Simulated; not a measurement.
# NH (triplet): correlated methods under varied settings at distance N1–H2 = 2.330 Å

Aim: run NH (triplet) at one geometry under a spread of methods and options, and see what each costs and gives.

Method: the settings change from run to run; program: unnamed code, Gaussian basis.

16 further runs of the same task are left out: 1 for a known fault of the program, 12 that didn't finish, 3 set aside as unsound or not needed.

## Step 1: What is computed

The geometry derives from a PBE0/def2-TZVP stationary point (not a proven minimum). One bond is set to the value named and the two fragments are kept rigid.

2 atoms, charge 0, spin multiplicity 3.

Atoms are counted from 1 here; the program's logs count them from 0.

No contacts short enough for the rule that draws bonds.

## Step 2: MP2 on UHF/cc-pVTZ-DK

The input, in.yaml:

```yaml
crystal:
  periodic: [false, false, false]
  atoms:
    - {symbol: N, position_ang: [0.000000, 0.000000, 0.000000]}
    - {symbol: H, position_ang: [0.000000, 0.000000, 2.330000]}
basis:
  gaussian: {orbitals: cc-pVTZ-DK}
magnetization: {spin_polarized: true, initial_magnetization: 2}
correlation: {method: mp2, electrons: all}
scf: {lower_state_search: off}
output: {forces: true}
```

The run is started by

```console
dft run in.yaml --threads 1 --pin off --events-out ev --progress --plain --max-ram 2393MiB
```

Standard output:

```text
Functional definition: HF
  name "HF"
  cite "Fock, Z. Phys. 61, 126 (1930) doi:10.1007/BF01340294"
  parent pbe
  exchange = exact_x
  correlation = 0
these checks for a lower state are left out or cut short: starts, cluster_reference, orbital_swaps, neighbouring_geometries, increment
245 factors; integrals over basis functions are off by at most 2.0e-3 eV
mean field evaluation 1: about -1491.4279 eV, gradient 8.4e0 eV
mean field evaluation 2: about -1491.4277 eV, gradient 8.4e0 eV
mean field evaluation 4: about -1494.1713 eV, gradient 4.5e0 eV
mean field evaluation 8: about -1494.7033 eV, gradient 1.2e-1 eV
mean field -1494.70348307 eV, -54.9293398565 hartree, gradient 2.8e-6 eV, S^2 2.960518; 0 other end points of the search recorded, 0 dependent functions left out
reference -1494.70348307 eV, -54.9293398565 hartree; 5, 3 occupied and 39, 41 virtual orbitals, 245 factors
second order -2.94596924 eV of doubles, -0.00000000 eV of singles
the calculation of the forces begins
Total energy: -1497.64945231 eV, -55.0376022291 hartree
Relativity: scalar
Atom 0 at     0.000000     0.000000     0.000000 Å, force     0.000000     0.000000     0.148724 eV/Å
Atom 1 at     0.000000     0.000000     2.330000 Å, force    -0.000000    -0.000000    -0.148724 eV/Å
Dipole moment:     0.000000    -0.000000     0.004310 e Å
Checks for a lower state left out: starts, cluster_reference, orbital_swaps, neighbouring_geometries, increment
```

It took 0.33 s on 1 thread of Arm Neoverse N1, shared host.

From the report: ⟨S²⟩ of the determinant 2.961 (pure triplet: 2.00). The determinant is far from a pure spin state, so its energy mixes those of several spin states (harmless only where they are near-degenerate, as at dissociation).

## Step 3: BCCD on UHF/def2-SVP

The input, in.yaml:

```yaml
crystal:
  periodic: [false, false, false]
  atoms:
    - {symbol: N, position_ang: [0.000000, 0.000000, 0.000000]}
    - {symbol: H, position_ang: [0.000000, 0.000000, 2.330000]}
basis:
  gaussian: {orbitals: def2-SVP}
magnetization: {spin_polarized: true, initial_magnetization: 2}
correlation: {method: bccd, electrons: all}
output: {forces: true}
```

The command is unchanged.

Standard output, cut to the lines that bear on the results:

```text
Functional definition: HF
  name "HF"
  cite "Fock, Z. Phys. 61, 126 (1930) doi:10.1007/BF01340294"
  parent pbe
[...]
194 factors; integrals over basis functions are off by at most 8.8e-4 eV
[...]
mean field -1492.14886685 eV, -54.8354594418 hartree, gradient 2.5e-6 eV, S^2 2.961680; 3 other end points of the search recorded, 0 dependent functions left out
determinant -1492.14886685 eV, -54.8354594418 hartree, with singles and doubles -1494.54846609 eV, -54.9236430875 hartree
determinant -1490.51404989 eV, -54.7753810268 hartree, with singles and doubles -1493.60050171 eV, -54.8888060389 hartree
determinant -1490.21512682 eV, -54.7643958066 hartree, with singles and doubles -1493.19495293 eV, -54.8739023964 hartree
reference -1492.14886685 eV, -54.8354594418 hartree; 5, 3 occupied and 14, 16 virtual orbitals, 194 factors
second order -1.97671804 eV of doubles, -0.00000000 eV of singles
cycle   1  -2.39951793 eV  change    8.1e-5 eV  update   3.0e-3
[...]
cycle  12  -2.40839531 eV  change   -1.5e-6 eV  update   4.3e-6
[...]
Total energy: -1494.55726216 eV, -54.9239663372 hartree
Atom 0 at     0.000000     0.000000     0.000000 Å, force    -0.000000     0.000000     0.240894 eV/Å
Atom 1 at     0.000000     0.000000     2.330000 Å, force     0.000000     0.000000    -0.240894 eV/Å
Dipole moment:    -0.000000    -0.000000     0.001432 e Å
```

Run time: 1.2 s. Hardware: 1 thread of Arm Neoverse N1, shared host.

From the report: ⟨S²⟩ of the determinant 2.962 (pure triplet: 2.00); correlation -2.4084 eV; largest double amplitude 0.09. The determinant is far from a pure spin state, so its energy mixes those of several spin states (harmless only where they are near-degenerate, as at dissociation).

## Step 4: NEVPT4(SD)(2,7)/def2-SVP

The input, in.yaml:

```yaml
crystal:
  periodic: [false, false, false]
  atoms:
    - {symbol: N, position_ang: [0.000000, 0.000000, 0.000000]}
    - {symbol: H, position_ang: [0.000000, 0.000000, 2.330000]}
basis:
  gaussian: {orbitals: def2-SVP}
magnetization: {spin_polarized: false, initial_magnetization: 2}
correlation: {method: fic_nevpt4_sd, electrons: all, active_space: {window: {electrons: 2, orbitals: 7}, states: [{multiplicity: 3, weights: [1, 1, 1]}]}}
accuracy: high
scf: {lower_state_search: light}
```

The command is unchanged.

Standard output, cut to the lines that bear on the results:

```text
Functional definition: HF
  name "HF"
  cite "Fock, Z. Phys. 61, 126 (1930) doi:10.1007/BF01340294"
  parent pbe
[...]
334 factors; integrals over basis functions are off by at most 5.7e-9 eV
[...]
mean field -1488.23827625 eV, -54.6917478882 hartree, gradient 5.8e-8 eV, S^2 2.000000; 15 other end points of the search recorded, 0 dependent functions left out
reference -1488.23827625 eV, -54.6917478882 hartree; 5, 3 occupied and 14, 16 virtual orbitals, 334 factors
state -1486.91417591 eV, -54.6430880982 hartree
state -1486.91268617 eV, -54.6430333513 hartree
state -1486.59825109 eV, -54.6314780751 hartree
state -1486.91417591 eV, -54.6430880982 hartree; corrected -1491.04133545 eV, -54.7947584136 hartree
state -1486.91268617 eV, -54.6430333513 hartree; corrected -1491.02877851 eV, -54.7942969547 hartree
state -1486.59825109 eV, -54.6314780751 hartree; corrected -1495.62378894 eV, -54.9631604732 hartree
WARN: 1 active orbitals are nearly empty or full. The corrections depend on them more than the energy does, and are more stable in an active space without them
WARN: the results are in doubt because the series of the state at -1486.59825109 eV, -54.6314780751 hartree diverges, with the sixth order 1.20 times the fourth; more orbitals belong in the active space
Total energy: -1492.56463430 eV, -54.8507386138 hartree
In doubt: the series of the state at -1486.59825109 eV, -54.6314780751 hartree diverges, with the sixth order 1.20 times the fourth; more orbitals belong in the active space
```

It took 3.9 s on 1 thread of Arm Neoverse N1, shared host.

From the report: 12 determinants; active occupations (of the averaged states) 0.67, 0.66, 0.66, 0.00, 0.00, 0.00, 0.00. Mind the lines of doubt at the end of the log.

## Step 5: BCCD(T) on UHF/def2-mTZVP

The input, in.yaml:

```yaml
crystal:
  periodic: [false, false, false]
  atoms:
    - {symbol: N, position_ang: [0.000000, 0.000000, 0.000000]}
    - {symbol: H, position_ang: [0.000000, 0.000000, 2.330000]}
basis:
  gaussian: {orbitals: def2-mTZVP}
magnetization: {spin_polarized: true, initial_magnetization: 2}
correlation: {method: bccd_t, electrons: outside_noble_gas}
output: {forces: true}
```

Same command.

Standard output, cut to the lines that bear on the results:

```text
Functional definition: HF
  name "HF"
  cite "Fock, Z. Phys. 61, 126 (1930) doi:10.1007/BF01340294"
  parent pbe
[...]
190 factors; integrals over basis functions are off by at most 3.2e-4 eV
[...]
mean field -1493.96022312 eV, -54.9020255571 hartree, gradient 3.4e-6 eV, S^2 2.962500; 3 other end points of the search recorded, 0 dependent functions left out
determinant -1493.96022312 eV, -54.9020255571 hartree, with singles and doubles -1496.56151822 eV, -54.9976213888 hartree
determinant -1492.35893665 eV, -54.8431793645 hartree, with singles and doubles -1495.56950713 eV, -54.9611656536 hartree
determinant -1492.06794628 eV, -54.8324856658 hartree, with singles and doubles -1495.21008972 eV, -54.9479573075 hartree
1 core orbitals not correlated: weight in the atoms' cores, before any rotation towards them, 1.000 or more for the frozen orbitals, at most 0.000 for the correlated occupied ones
reference -1493.96022312 eV, -54.9020255571 hartree; 4, 2 occupied and 17, 19 virtual orbitals, 190 factors
second order -2.13625867 eV of doubles, -0.00000000 eV of singles
cycle   1  -2.60035963 eV  change    9.4e-4 eV  update   3.2e-3
[...]
cycle  13  -2.60880309 eV  change   -9.9e-7 eV  update   1.4e-6
perturbative correction -0.04027254 eV, -0.0014799885 hartree
[...]
Total energy: -1496.60929875 eV, -54.9993772908 hartree
Atom 0 at     0.000000     0.000000     0.000000 Å, force    -0.000000     0.000000     0.281386 eV/Å
Atom 1 at     0.000000     0.000000     2.330000 Å, force    -0.000000    -0.000000    -0.281386 eV/Å
Dipole moment:    -0.000000     0.000000     0.010334 e Å
```

Run time: 1.4 s. Hardware: 1 thread of Arm Neoverse N1, shared host.

From the report: ⟨S²⟩ of the determinant 2.962 (pure triplet: 2.00); correlation -2.6491 eV; largest double amplitude 0.08. The determinant is far from a pure spin state, so its energy mixes those of several spin states (harmless only where they are near-degenerate, as at dissociation).

## Step 6: NEVPT4(SD)(4,7)/aug-cc-pVDZ

The input, in.yaml:

```yaml
crystal:
  periodic: [false, false, false]
  atoms:
    - {symbol: N, position_ang: [0.000000, 0.000000, 0.000000]}
    - {symbol: H, position_ang: [0.000000, 0.000000, 2.330000]}
basis:
  gaussian: {orbitals: aug-cc-pVDZ}
magnetization: {spin_polarized: false, initial_magnetization: 2}
correlation: {method: fic_nevpt4_sd, electrons: valence, active_space: {window: {electrons: 4, orbitals: 7}}}
accuracy: high
scf: {lower_state_search: light}
```

Same command.

Standard output, cut to the lines that bear on the results:

```text
Functional definition: HF
  name "HF"
  cite "Fock, Z. Phys. 61, 126 (1930) doi:10.1007/BF01340294"
  parent pbe
[...]
560 factors; integrals over basis functions are off by at most 3.2e-9 eV
[...]
mean field -1489.89057820 eV, -54.7524688646 hartree, gradient 3.1e-8 eV, S^2 2.000000; 15 other end points of the search recorded, 0 dependent functions left out
reference -1489.89057820 eV, -54.7524688646 hartree; 5, 3 occupied and 27, 29 virtual orbitals, 560 factors
state -1494.02231023 eV, -54.9043072164 hartree
state -1494.02231023 eV, -54.9043072164 hartree; corrected -1496.41944758 eV, -54.9924003892 hartree
Total energy: -1496.41944758 eV, -54.9924003892 hartree
```

It took 3.8 s on 1 thread of Arm Neoverse N1, shared host.

From the report: 112 determinants; active occupations 1.33, 1.00, 1.00, 0.67, 0.00, 0.00, 0.00.

## Step 7: NEVPT2(6,6)/aug-cc-pVDZ

The input, in.yaml:

```yaml
crystal:
  periodic: [false, false, false]
  atoms:
    - {symbol: N, position_ang: [0.000000, 0.000000, 0.000000]}
    - {symbol: H, position_ang: [0.000000, 0.000000, 2.330000]}
basis:
  gaussian: {orbitals: aug-cc-pVDZ, fitting: {mean_field: def2-universal-jkfit}}
magnetization: {spin_polarized: false, initial_magnetization: 2}
correlation: {method: sc_nevpt2, electrons: valence, active_space: {window: {electrons: 6, orbitals: 6}}}
accuracy: high
```

Launched as before.

Standard output, cut to the lines that bear on the results:

```text
Functional definition: HF
  name "HF"
  cite "Fock, Z. Phys. 61, 126 (1930) doi:10.1007/BF01340294"
  parent pbe
[...]
95 factors; integrals over basis functions are off by at most 6.5e-1 eV
[...]
mean field -1489.88995167 eV, -54.7524458403 hartree, gradient 1.8e-8 eV, S^2 2.000000; 15 other end points of the search recorded, 0 dependent functions left out
reference -1489.88995167 eV, -54.7524458403 hartree; 5, 3 occupied and 27, 29 virtual orbitals, 95 factors
state -1493.99244943 eV, -54.9032098522 hartree
state -1493.99244943 eV, -54.9032098522 hartree; corrected -1495.84548414 eV, -54.9713076215 hartree
Total energy: -1495.84548414 eV, -54.9713076215 hartree
```

Wall time 2.1 s (1 thread of Arm Neoverse N1, shared host).

From the report: 104 determinants; active occupations 1.99, 1.32, 1.00, 1.00, 0.68, 0.01.

## Step 8: CCSD on UHF/STO-3G

The input, in.yaml:

```yaml
crystal:
  periodic: [false, false, false]
  atoms:
    - {symbol: N, position_ang: [0.000000, 0.000000, 0.000000]}
    - {symbol: H, position_ang: [0.000000, 0.000000, 2.330000]}
basis:
  gaussian: {orbitals: STO-3G}
magnetization: {spin_polarized: true, initial_magnetization: 2}
correlation: {method: ccsd, electrons: outside_noble_gas, diis_vectors: 2}
```

Launched as before.

Standard output, cut to the lines that bear on the results:

```text
Functional definition: HF
  name "HF"
  cite "Fock, Z. Phys. 61, 126 (1930) doi:10.1007/BF01340294"
  parent pbe
[...]
71 factors; integrals over basis functions are off by at most 1.1e-6 eV
[...]
mean field -1474.49068489 eV, -54.1865332239 hartree, gradient 8.7e-7 eV, S^2 2.973982; 4 other end points of the search recorded, 0 dependent functions left out
determinant -1474.49068489 eV, -54.1865332239 hartree, with singles and doubles -1474.50588770 eV, -54.1870919169 hartree
determinant -1472.30439722 eV, -54.1061886341 hartree, with singles and doubles -1471.85301289 eV, -54.0896005657 hartree
determinant -1472.07446754 eV, -54.0977388740 hartree, with singles and doubles -1472.15780239 eV, -54.1008013733 hartree
1 core orbitals not correlated: weight in the atoms' cores, before any rotation towards them, 1.000 or more for the frozen orbitals, at most 0.000 for the correlated occupied ones
reference -1474.49068489 eV, -54.1865332239 hartree; 4, 2 occupied and 1, 3 virtual orbitals, 71 factors
second order -0.00347521 eV of doubles, -0.00000000 eV of singles
cycle   1  -0.01540722 eV  change   -2.0e-4 eV  update   2.1e-3
[...]
cycle  37  -0.06678102 eV  change    4.2e-6 eV  update   2.6e-7
Total energy: -1474.55746591 eV, -54.1889873812 hartree
```

It took 0.27 s on 1 thread of Arm Neoverse N1, shared host.

From the report: ⟨S²⟩ of the determinant 2.974 (pure triplet: 2.00); correlation -0.0668 eV; T1 0.024; largest double amplitude 0.36. The determinant is far from a pure spin state, so its energy mixes those of several spin states (harmless only where they are near-degenerate, as at dissociation).

## Step 9: NEVPT4(SD)(4,5)/aug-cc-pVDZ

The input, in.yaml:

```yaml
crystal:
  periodic: [false, false, false]
  atoms:
    - {symbol: N, position_ang: [0.000000, 0.000000, 0.000000]}
    - {symbol: H, position_ang: [0.000000, 0.000000, 2.330000]}
basis:
  gaussian: {orbitals: aug-cc-pVDZ}
magnetization: {spin_polarized: false, initial_magnetization: 2}
hamiltonian: {pseudopotentials: {relativity: scalar}}
correlation: {method: fic_nevpt4_sd, electrons: outside_noble_gas, active_space: {window: {electrons: 4, orbitals: 5}}}
accuracy: high
```

The command is unchanged.

Standard output, cut to the lines that bear on the results:

```text
Functional definition: HF
  name "HF"
  cite "Fock, Z. Phys. 61, 126 (1930) doi:10.1007/BF01340294"
  parent pbe
[...]
559 factors; integrals over basis functions are off by at most 3.5e-9 eV
[...]
mean field -1490.64525851 eV, -54.7802028545 hartree, gradient 3.1e-8 eV, S^2 2.000000; 15 other end points of the search recorded, 0 dependent functions left out
reference -1490.64525851 eV, -54.7802028545 hartree; 5, 3 occupied and 27, 29 virtual orbitals, 559 factors
state -1494.46611722 eV, -54.9206168221 hartree
state -1494.46611722 eV, -54.9206168221 hartree; corrected -1497.16831149 eV, -55.0199206300 hartree
Total energy: -1497.16831149 eV, -55.0199206300 hartree
Relativity: scalar
```

Run time: 4.1 s. Hardware: 1 thread of Arm Neoverse N1, shared host.

From the report: 52 determinants; active occupations 1.32, 1.00, 1.00, 0.68, 0.00.

## Step 10: CCSDT(Q) on UHF/6-31G*

The input, in.yaml:

```yaml
crystal:
  periodic: [false, false, false]
  atoms:
    - {symbol: N, position_ang: [0.000000, 0.000000, 0.000000]}
    - {symbol: H, position_ang: [0.000000, 0.000000, 2.330000]}
basis:
  gaussian: {orbitals: "6-31G*"}
magnetization: {spin_polarized: true, initial_magnetization: 2}
hamiltonian: {pseudopotentials: {relativity: scalar}}
correlation: {method: ccsdt_q, electrons: outside_noble_gas}
scf: {lower_state_search: light}
```

Launched as before.

Standard output, cut to the lines that bear on the results:

```text
Functional definition: HF
  name "HF"
  cite "Fock, Z. Phys. 61, 126 (1930) doi:10.1007/BF01340294"
  parent pbe
[...]
259 factors; integrals over basis functions are off by at most 1.8e-7 eV
[...]
mean field -1494.21230503 eV, -54.9112893964 hartree, gradient 1.2e-6 eV, S^2 2.959723; 3 other end points of the search recorded, 0 dependent functions left out
determinant -1494.21230503 eV, -54.9112893964 hartree, with singles and doubles -1496.64394617 eV, -55.0006505602 hartree
determinant -1492.61344693 eV, -54.8525324448 hartree, with singles and doubles -1495.67417364 eV, -54.9650120770 hartree
determinant -1492.31514594 eV, -54.8415700856 hartree, with singles and doubles -1495.26605387 eV, -54.9500139518 hartree
1 core orbitals not correlated: weight in the atoms' cores, before any rotation towards them, 1.000 or more for the frozen orbitals, at most 0.000 for the correlated occupied ones
reference -1494.21230503 eV, -54.9112893964 hartree; 4, 2 occupied and 12, 14 virtual orbitals, 259 factors
second order -1.97407044 eV of doubles, -0.00000000 eV of singles
cycle   1  -2.32047174 eV  change   -3.5e-1 eV  update   3.2e-2
[...]
cycle  27  -2.52470471 eV  change    6.7e-8 eV  update   5.5e-8
perturbative correction -0.00418394 eV, -0.0001537570 hartree
Total energy: -1496.74119368 eV, -55.0042243403 hartree
Relativity: scalar
```

Wall time 2.8 s (1 thread of Arm Neoverse N1, shared host).

From the report: ⟨S²⟩ of the determinant 2.960 (pure triplet: 2.00); correlation -2.5289 eV; T1 0.037; largest double amplitude 0.33. The determinant is far from a pure spin state, so its energy mixes those of several spin states (harmless only where they are near-degenerate, as at dissociation).

## Step 11: All runs side by side

 † marks a result that the program doubts.

```csv
level,correlated,functions,energy (eV),time
MP2 on UHF/cc-pVTZ-DK,all,44,-1497.6495,0.33 s
BCCD on UHF/def2-SVP,all,19,-1494.5573,1.2 s
"NEVPT4(SD)(2,7)/def2-SVP (mean of several states) †",all,19,-1492.5646,3.9 s
BCCD(T) on UHF/def2-mTZVP,outside noble gas,22,-1496.6093,1.4 s
"NEVPT4(SD)(4,7)/aug-cc-pVDZ",valence,32,-1496.4194,3.8 s
"NEVPT2(6,6)/aug-cc-pVDZ",valence,32,-1495.8455,2.1 s
CCSD on UHF/STO-3G,outside noble gas,6,-1474.5575,0.27 s
"NEVPT4(SD)(4,5)/aug-cc-pVDZ (relativity set)",outside noble gas,32,-1497.1683,4.1 s
CCSDT(Q) on UHF/6-31G* (relativity set),outside noble gas,17,-1496.7412,2.8 s
```

## Step 12: Results

```
quantity                                                value
    runs                                                    9
quickest                           CCSD on UHF/STO-3G, 0.27 s
 slowest  NEVPT4(SD)(4,5)/aug-cc-pVDZ (relativity set), 4.1 s
```

In words: Total energies in different bases, with other cores or another treatment of relativity can't be set against each other. NEVPT4(SD)(4,5)/aug-cc-pVDZ (relativity set) took 15 times as long as CCSD on UHF/STO-3G; the jobs differ in more than the method.
